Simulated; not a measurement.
Results of PBEsol (plane waves, PAW) for fcc Pt.

Numerical settings: plane-wave cutoff 520 eV, 24×24×24 k mesh, Fermi–Dirac smearing 0.05 eV, scalar-relativistic PAW data made under PBE.

A third-order Birch–Murnaghan fit to the energies gives V0 = 15.039 Å³/atom, B0 = 287 GPa, B′ = 5.4.

| V (Å³/atom) | P (GPa) |
|---|---|
| 14.137 | [?] |
| 14.438 | 13.07 |
| 14.738 | [?] |
| 15.039 | -0.01 |
| 15.340 | -5.40 |
| 15.641 | -10.14 |
| 15.941 | -14.31 |

Task: Estimate the withheld pressures from this fit; the answers are the runs' own values.

Result: 
- 14.137, P (GPa): 20.96
- 14.738, P (GPa): 6.12

The formula P = (3/2) B0 (x^(7/3) − x^(5/3)) [1 + (3/4)(B′ − 4)(x^(2/3) − 1)] with x = V0/V meets the computed pressures within 0.03 GPa when these rounded values are put in.

Measured, for comparison: bulk modulus 289 GPa (corrected for temperature and zero-point phonon effects; as tabulated in Levämäki et al. (2014), arXiv:1402.3671); equilibrium volume per atom 14.98 Å³/atom (static lattice: zero-point anharmonic expansion removed; as tabulated in Mejia-Rodriguez and Trickey (2018), arXiv:1807.09216). Computed less measured: bulk modulus -0.7 %, equilibrium volume per atom +0.4 %.

Spin–orbit coupling is not included.

The computed numbers hold no vibrational or temperature effects.

Cost on a shared machine: about 40 core-seconds (a rough figure).

The program is a quantum-chemistry and plane-wave code.
